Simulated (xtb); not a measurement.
Input file for xtb: GFN2-xTB on CH3 (SMILES [CH3]), 2S+1 = 2, a point of a bond scan (R = 1.457 Å).

```
$ xtb mol.xyz --gfn 2 --sp --chrg 0 --uhf 1
4

C     -0.00000000    -0.00000000    -0.00000000
H      1.44334147    -0.19654311    -0.00312976
H     -0.66064567    -0.85310733     0.00453146
H     -0.40849616     0.99869481    -0.00221313
```

It printed:

```
[...]
           -------------------------------------------------
          |                Calculation Setup                |
           -------------------------------------------------



molecular fragmentation (1/2 indicates fragments):
1211
# atoms in fragment 1/2:     3     1
 fragment masses (1/2) :       14.03        1.01
CMA distance (Bohr)    :   2.899
constraining FC (au)   :  0.0500

           -------------------------------------------------
          |                 G F N 2 - x T B                 |
           -------------------------------------------------

        Reference                      10.1021/acs.jctc.8b01176
      * Hamiltonian:
        H0-scaling (s, p, d)           1.850000    2.230000    2.230000
        zeta-weighting                 0.500000
      * Dispersion:
        s8                             2.700000
        a1                             0.520000
        a2                             5.000000
        s9                             5.000000
      * Repulsion:
        kExp                           1.500000    1.000000
        rExp                           1.000000
      * Coulomb:
        alpha                          2.000000
        third order                    shell-resolved
        anisotropic                    true
        a3                             3.000000
        a5                             4.000000
        cn-shift                       1.200000
        cn-exp                         4.000000
        max-rad                        5.000000


          ...................................................
          :                      SETUP                      :
          :.................................................:
          :  # basis functions                   7          :
          :  # atomic orbitals                   7          :
          :  # shells                            5          :
          :  # electrons                         7          :
          :  max. iterations                   250          :
          :  Hamiltonian                  GFN2-xTB          :
          :  restarted?                      false          :
          :  GBSA solvation                  false          :
          :  PC potential                    false          :
          :  electronic temp.          300.0000000     K    :
          :  accuracy                    1.0000000          :
          :  -> integral cutoff          0.2500000E+02      :
          :  -> integral neglect         0.1000000E-07      :
          :  -> SCF convergence          0.1000000E-05 Eh   :
          :  -> wf. convergence          0.1000000E-03 e    :
          :  Broyden damping             0.4000000          :
          :  net charge                          0          :
          :  unpaired electrons                  1          :
          ...................................................

 iter      E             dE          RMSdq      gap      omega  full diag
   1     -3.5320582 -0.353206E+01  0.554E+00    4.38       0.0  T
   2     -3.5510079 -0.189497E-01  0.352E+00    5.04       1.0  T
   3     -3.5512634 -0.255492E-03  0.141E+00    4.88       1.0  T
   4     -3.5513271 -0.636851E-04  0.162E-01    4.83       1.0  T
   5     -3.5513282 -0.109982E-05  0.367E-02    4.82       1.4  T
   6     -3.5513293 -0.110707E-05  0.163E-02    4.83       3.1  T
   7     -3.5513298 -0.547771E-06  0.186E-03    4.82      26.9  T
   8     -3.5513298 -0.556055E-08  0.680E-04    4.82      73.6  T
   9     -3.5513298 -0.803378E-09  0.935E-06    4.82    5344.7  T

   *** convergence criteria satisfied after 9 iterations ***

         #    Occupation            Energy/Eh            Energy/eV
      -------------------------------------------------------------
         1        2.0000           -0.5604574             -15.2508
         2        2.0000           -0.4725636             -12.8591
         3        2.0000           -0.4466238             -12.1533
         4        1.0000           -0.3307424              -9.0000 (HOMO)
         5                         -0.1534706              -4.1761 (LUMO)
         6                          0.1733475               4.7170
         7                          0.2774627               7.5501
      -------------------------------------------------------------
                  HL-Gap            0.1772719 Eh            4.8238 eV
             Fermi-level           -0.3153948 Eh           -8.5823 eV

 SCC (total)                   0 d,  0 h,  0 min,  0.002 sec
 SCC setup                      ...        0 min,  0.000 sec (  6.594%)
 Dispersion                     ...        0 min,  0.000 sec (  1.928%)
 classical contributions        ...        0 min,  0.000 sec (  3.083%)
 integral evaluation            ...        0 min,  0.000 sec (  7.195%)
 iterations                     ...        0 min,  0.001 sec ( 60.754%)
 molecular gradient             ...        0 min,  0.000 sec ( 11.581%)
 printout                       ...        0 min,  0.000 sec (  8.075%)

         :::::::::::::::::::::::::::::::::::::::::::::::::::::
         ::                     SUMMARY                     ::
         :::::::::::::::::::::::::::::::::::::::::::::::::::::
         :: total energy              -3.513960224124 Eh    ::
         :: gradient norm              0.117932216066 Eh/a0 ::
         :: HOMO-LUMO gap              4.823812702919 eV    ::
         ::.................................................::
         :: SCC energy                -3.551329819568 Eh    ::
         :: -> isotropic ES            0.000960366336 Eh    ::
         :: -> anisotropic ES          0.002462503292 Eh    ::
         :: -> anisotropic XC          0.008402799243 Eh    ::
         :: -> dispersion             -0.000580426102 Eh    ::
         :: repulsion energy           0.037369595444 Eh    ::
         :: add. restraining           0.000000000000 Eh    ::
         :: total charge              -0.000000000000 e     ::
         :::::::::::::::::::::::::::::::::::::::::::::::::::::

           -------------------------------------------------
          |                Property Printout                |
           -------------------------------------------------

    * Orbital Energies and Occupations

         #    Occupation            Energy/Eh            Energy/eV
      -------------------------------------------------------------
         1        2.0000           -0.5604574             -15.2508
         2        2.0000           -0.4725636             -12.8591
         3        2.0000           -0.4466238             -12.1533
         4        1.0000           -0.3307424              -9.0000 (HOMO)
         5                         -0.1534706              -4.1761 (LUMO)
         6                          0.1733475               4.7170
         7                          0.2774627               7.5501
      -------------------------------------------------------------
                  HL-Gap            0.1772719 Eh            4.8238 eV
             Fermi-level           -0.3153948 Eh           -8.5823 eV

     #   Z          covCN         q      C6AA      α(0)
     1   6 C        2.234    -0.126    33.654     9.396
     2   1 H        0.383     0.008     6.029     4.388
     3   1 H        0.926     0.059     2.212     2.326
     4   1 H        0.926     0.059     2.212     2.326

 Mol. C6AA /au·bohr⁶  :        125.758170
 Mol. C8AA /au·bohr⁸  :       2501.397959
 Mol. α(0) /au        :         18.435442


Wiberg/Mayer (AO) data.
largest (>0.10) Wiberg bond orders for each atom

 ---------------------------------------------------------------------------
     #   Z sym  total        # sym  WBO       # sym  WBO       # sym  WBO
 ---------------------------------------------------------------------------
Note: The following floating-point exceptions are signalling: IEEE_DENORMAL
normal termination of xtb
     1   6 C    2.963 --     3 H    0.988     4 H    0.988     2 H    0.987
     2   1 H    1.000 --     1 C    0.987
     3   1 H    0.997 --     1 C    0.988
     4   1 H    0.997 --     1 C    0.988
 ---------------------------------------------------------------------------

Topologies differ in total number of bonds
Writing topology from bond orders to xtbtopo.mol

molecular dipole:
                 x           y           z       tot (Debye)
 q only:       -0.096       0.013       0.000
   full:       -0.106       0.014       0.000       0.273
molecular quadrupole (traceless):
                xx          xy          yy          xz          yz          zz
 q only:        0.007       0.036       0.270      -0.001      -0.002      -0.276
  q+dip:        1.200      -0.107       0.426      -0.007      -0.006      -1.627
   full:        0.590      -0.044       0.274      -0.004      -0.004      -0.864


           -------------------------------------------------
          | TOTAL ENERGY               -3.513960224124 Eh   |
          | GRADIENT NORM               0.117932216066 Eh/α |
          | HOMO-LUMO GAP               4.823812702919 eV   |
           -------------------------------------------------

------------------------------------------------------------------------
------------------------------------------------------------------------
 total:
 SCF:
```

The run finished.

Cost: about 0.05 core-seconds (a rough figure).
